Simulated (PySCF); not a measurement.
# B3LYP/6-311++G(2d,2p) run of C2H6O (dimethyl ether)

Aim: the vertical ionisation energy of C2H6O (dimethyl ether) at B3LYP/6-311++G(2d,2p), from 2 runs. 

Program for the calculation: PySCF 2.14.0.

**The experiment to reproduce.**

From NIST CCCBDB, for the gas: dipole moment 1.3 D.

How close the calculation comes is told below.

**1. The structure to begin with**

C2H6O has 9 atoms, charge 0, and is taken as a singlet. As SMILES, `COC`. The coordinates come from a PBE0-D4/def2-TZVP relaxation.

Bond lengths: C1–O2 1.399 Å, O2–C3 1.399 Å, C1–H4 1.100 Å, C1–H5 1.090 Å, C1–H6 1.100 Å, C3–H7 1.100 Å, C3–H8 1.090 Å, C3–H9 1.100 Å. Some angles: C1–O2–C3 112.1°, O2–C1–H4 111.6°, O2–C1–H5 107.7°, O2–C1–H6 111.6°, O2–C3–H7 111.6°, O2–C3–H8 107.7°, O2–C3–H9 111.6°, H4–C1–H5 108.9°, H4–C1–H6 108.2°, H5–C1–H6 108.9°.

**2. A single-point energy at B3LYP/6-311++G(2d,2p)**

Contents of input.py:

```python
from pyscf import gto, dft

mol = gto.M(
    atom=[
    ('C', (-0.413190, 0.872670, -0.645330)),
    ('O', (0.563380, -0.127830, -0.595980)),
    ('C', (0.479050, -0.887610, 0.575660)),
    ('H', (-1.427650, 0.449000, -0.618190)),
    ('H', (-0.283130, 1.417120, -1.580990)),
    ('H', (-0.312930, 1.577090, 0.193180)),
    ('H', (-0.493490, -1.394000, 0.659910)),
    ('H', (1.266920, -1.640470, 0.540090)),
    ('H', (0.621040, -0.265980, 1.471640)),
],
    max_memory=1860,
    spin=0,
    basis='6-311++g(2d,2p)',
    verbose=4,
)

calc0 = dft.RKS(mol, xc='b3lyp')
calc0.conv_tol = 1e-10
calc0.grids.level = 4
calc0.kernel()
if not calc0.converged:
    calc0 = calc0.newton().run(calc0.mo_coeff, calc0.mo_occ)

e_tot = calc0.e_tot
print('E = %.10f Eh' % e_tot)
```

On the command line:

```sh
$ OMP_NUM_THREADS=1 python input.py
```

What it wrote:

```text
PySCF version 2.14.0

[INPUT] num. atoms = 9
[INPUT] num. electrons = 26
[INPUT] charge = 0
[INPUT] spin (= nelec alpha-beta = 2S) = 0
[INPUT] symmetry False subgroup None
[INPUT] Mole.unit = angstrom
[INPUT] Symbol           X                Y                Z      unit          X                Y                Z       unit  Magmom
[INPUT]  1 C     -0.413190000000   0.872670000000  -0.645330000000 AA   -0.780815937409   1.649107297124  -1.219496959966 Bohr   0.0
[INPUT]  2 O      0.563380000000  -0.127830000000  -0.595980000000 AA    1.064633904057  -0.241563690503  -1.126238975718 Bohr   0.0
[INPUT]  3 C      0.479050000000  -0.887610000000   0.575660000000 AA    0.905273299973  -1.677339805425   1.087839740867 Bohr   0.0
[INPUT]  4 H     -1.427650000000   0.449000000000  -0.618190000000 AA   -2.697867501735   0.848487029930  -1.168209792945 Bohr   0.0
[INPUT]  5 H     -0.283130000000   1.417120000000  -1.580990000000 AA   -0.535038157648   2.677968685644  -2.987638105676 Bohr   0.0
[INPUT]  6 H     -0.312930000000   1.577090000000   0.193180000000 AA   -0.591351996160   2.980268173790   0.365057292743 Bohr   0.0
[INPUT]  7 H     -0.493490000000  -1.394000000000   0.659910000000 AA   -0.932560945212  -2.634278217644   1.247049166862 Bohr   0.0
[INPUT]  8 H      1.266920000000  -1.640470000000   0.540090000000 AA    2.394131821734  -3.100039015565   1.020622182616 Bohr   0.0
[INPUT]  9 H      0.621040000000  -0.265980000000   1.471640000000 AA    1.173595512400  -0.502629354612   2.780996553955 Bohr   0.0

nuclear repulsion = 84.35549670494
number of shells = 69
number of NR pGTOs = 192
number of NR cGTOs = 141
basis = 6-311++g(2d,2p)
ecp = {}

******** <class 'pyscf.dft.rks.RKS'> ********
method = RKS
initial guess = minao
damping factor = 0
level_shift factor = 0
DIIS = <class 'pyscf.scf.diis.CDIIS'>
diis_start_cycle = 1
diis_space = 8
diis_damp = 0
SCF conv_tol = 1e-10
SCF conv_tol_grad = None
SCF max_cycles = 50
direct_scf = True
direct_scf_tol = 1e-13
XC library pyscf.dft.libxc version 7.0.0
    S. Lehtola, C. Steigemann, M. J.T. Oliveira, and M. A.L. Marques.,  SoftwareX 7, 1–5 (2018)
XC functionals = b3lyp
    P. J. Stephens, F. J. Devlin, C. F. Chabalowski, and M. J. Frisch.,  J. Phys. Chem. 98, 11623 (1994)
radial grids:
    Treutler-Ahlrichs [JCP 102, 346 (1995); DOI:10.1063/1.469408] (M4) radial grids

becke partition: Becke, JCP 88, 2547 (1988); DOI:10.1063/1.454033
pruning grids: <function nwchem_prune>
grids dens level: 4
symmetrized grids: False
atomic radii adjust function: <function treutler_atomic_radii_adjust>
small_rho_cutoff = 0
Set gradient conv threshold to 1e-05
Initial guess from minao.
tot grids = 179728
init E= -155.184956009758
  HOMO = -0.337516731258621  LUMO = -0.0246035951013397  gap/eV = 8.51480
cycle= 1 E= -155.02187315233  delta_E= 0.163  |g|= 0.571  |ddm|= 1.87
  HOMO = -0.132482115347894  LUMO = -0.00397158783290763  gap/eV = 3.49695
cycle= 2 E= -154.901599344739  delta_E= 0.12  |g|= 0.984  |ddm|= 1.06
  HOMO = -0.267992460518279  LUMO = -0.0075822905494789  gap/eV = 7.08612
cycle= 3 E= -155.082471160118  delta_E= -0.181  |g|= 0.0716  |ddm|= 0.734
  HOMO = -0.267494024581268  LUMO = -0.00869655619957399  gap/eV = 7.04224
cycle= 4 E= -155.083247051953  delta_E= -0.000776  |g|= 0.0287  |ddm|= 0.0466
  HOMO = -0.265041908636359  LUMO = -0.00800128101800723  gap/eV = 6.99443
cycle= 5 E= -155.083431936606  delta_E= -0.000185  |g|= 0.00708  |ddm|= 0.0209
  HOMO = -0.265761058805094  LUMO = -0.00808603185282664  gap/eV = 7.01169
cycle= 6 E= -155.083442704348  delta_E= -1.08e-05  |g|= 0.000546  |ddm|= 0.00435
  HOMO = -0.265742108375772  LUMO = -0.00805922826054584  gap/eV = 7.01191
cycle= 7 E= -155.083442783531  delta_E= -7.92e-08  |g|= 0.000111  |ddm|= 0.00071
  HOMO = -0.265745105331554  LUMO = -0.00806155661035746  gap/eV = 7.01193
cycle= 8 E= -155.083442787117  delta_E= -3.59e-09  |g|= 9.13e-06  |ddm|= 0.000115
  HOMO = -0.265745117346309  LUMO = -0.00806127054757511  gap/eV = 7.01193
cycle= 9 E= -155.083442787135  delta_E= -1.73e-11  |g|= 2.25e-06  |ddm|= 1.12e-05
  HOMO = -0.265744236403304  LUMO = -0.00806120944229249  gap/eV = 7.01191
Extra cycle  E= -155.083442787134  delta_E= 1.11e-12  |g|= 3.23e-06  |ddm|= 2.96e-06
converged SCF energy = -155.083442787134
E = -155.0834427871 Eh
```

Wall time 20 s (1 thread of Arm Neoverse V2, shared host); peak memory 0.87 GiB.

**3. The doublet cation at the same level**

Contents of job.py:

```python
from pyscf import gto, dft

mol = gto.M(
    atom='''
C   -0.413190   0.872670  -0.645330
O    0.563380  -0.127830  -0.595980
C    0.479050  -0.887610   0.575660
H   -1.427650   0.449000  -0.618190
H   -0.283130   1.417120  -1.580990
H   -0.312930   1.577090   0.193180
H   -0.493490  -1.394000   0.659910
H    1.266920  -1.640470   0.540090
H    0.621040  -0.265980   1.471640
''',
    max_memory=1860,
    verbose=3,
    spin=1,
    basis='6-311++g(2d,2p)',
    charge=1,
)

myscf = dft.UKS(mol, xc='b3lyp')
myscf.conv_tol = 1e-10
myscf.grids.level = 4
myscf.kernel()
if not myscf.converged:
    myscf = myscf.newton().run(myscf.mo_coeff, myscf.mo_occ)

etot = myscf.e_tot
print('E = %.10f Eh' % etot)
```

On the command line:

```sh
$ OMP_NUM_THREADS=1 python job.py
```

What it wrote:

```text
converged SCF energy = -154.716674347917  <S^2> = 0.75425957  2S+1 = 2.004255
E = -154.7166743479 Eh
```

It took 41 s on 1 thread of Arm Neoverse V2, shared host; peak memory 0.89 GiB.

**4. What came out**

At B3LYP/6-311++G(2d,2p):

| quantity | value |
| --- | --- |
| singlet C2H6O: total energy | -155.08344 Eh |
| singlet C2H6O: dipole moment | 1.29 D |
| singlet C2H6O: HOMO energy | -7.23 eV |
| singlet C2H6O: LUMO energy | -0.22 eV |
| singlet C2H6O: HOMO–LUMO gap | 7.01 eV |
| doublet cation: total energy | -154.71667 Eh |
| doublet cation: HOMO energy (highest over α and β) | -16.69 eV |
| doublet cation: LUMO energy (lowest over α and β) | -12.76 eV |
| doublet cation: ⟨S²⟩ | 0.754 |
| vertical ionisation energy (to the doublet cation) | 9.980 eV |

**Reading.** The vertical ionisation energy comes to 9.98 eV (230 kcal/mol). −ε(HOMO) before ionisation, 7.23 eV, is 2.75 eV below this ionisation energy. Mulliken charges (singlet C2H6O) run from -0.37 on O2 to +0.10 on H5; in a basis this large or diffuse they mean little. At B3LYP/6-311++G(2d,2p): The measured dipole moment is 1.30 D (NIST CCCBDB); the computed value is 0.01 D (1.0 %) too low. Mulliken charges (doublet cation) run from -0.04 on C1 to +0.18 on H4; in a basis this large or diffuse they mean little.
